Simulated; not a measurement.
According to HSE06 in a plane-wave PAW code, ScCuO$_{2}$ in the trigonal phase (R-3m; Sc on 3b, Cu on 3a, O on 6c) relaxes to a = 3.223 Å, c = 17.055 Å. Sc has 6 nearest neighbours from 2.12 Å (octahedral); Cu has 2 nearest neighbours from 1.83 Å (linear).

The Kohn–Sham gap is 3.63 eV (indirect).

An equation-of-state fit gives a bulk modulus of 141 GPa. Bader charges are Sc +2.15, Cu +0.58, O -1.36 e.

Measured, for comparison: gap (eV) 3.93 [optical gap; temperature not stated; as given in Xiaoming Wang, Weiwei Meng, Yanfa Yan, Journal of Applied Physics (2017), arXiv:1706.03877] against 3.63. The calculation is for a static lattice.

The workflow started from a Materials Project entry (that database holds measured and hypothetical structures alike); the Crystallography Open Database files this formula in space group No. 166, but the cells were not matched. Whether it is the stable phase at ambient conditions was not checked. The cell was relaxed with HSE06 under the symmetry of its start; its stability against distortions is not shown here. The run is not spin-polarised. The hybrid was solved on a coarse mesh, the path and, where they were found, the r²SCAN edge points; its band edges are the extreme levels among these.

Potentials: the later of the program's two PAW sets.
